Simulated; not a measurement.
According to plane-wave PAW PBE, MgSe in the rock salt structure (Fm-3m) relaxes to a = 5.508 Å. Mg has 6 nearest neighbours from 2.75 Å (octahedral); Se has 6 nearest neighbours from 2.75 Å (octahedral). Against the elements it lies at -1.24 eV/atom, with no fitted shifts.

The Kohn–Sham gap is 1.77 eV (indirect). The valence maximum lies at Γ and the conduction minimum at X (3 equivalent valleys). Electrons at the band edge weigh 0.24, 0.24, 0.48 mₑ (principal values).

An equation-of-state fit gives a bulk modulus of 60.6 GPa.

Measured, for comparison: a (Å) 5.460 [room temperature; as given in M J Lucero, T M Henderson, G E Scuseria, Journal of Physics Condensed Matter (2012), arXiv:1111.4515] against 5.508; ΔH_f (eV/atom) -1.52 [room temperature; 298 K; as given in Yubo Zhang, Daniil A. Kitchaev, Julia Yang et al., npj Computational Materials (2018), doi:10.1038/s41524-018-0065-z] against -1.24. The calculation is for a static lattice.

The PBE relaxation kept the symmetry of its start. The references are the lowest solids computed at this level, not always the standard phases. Spin–orbit coupling is left out wherever it is not named.

Potentials: the later of the program's two PAW sets.
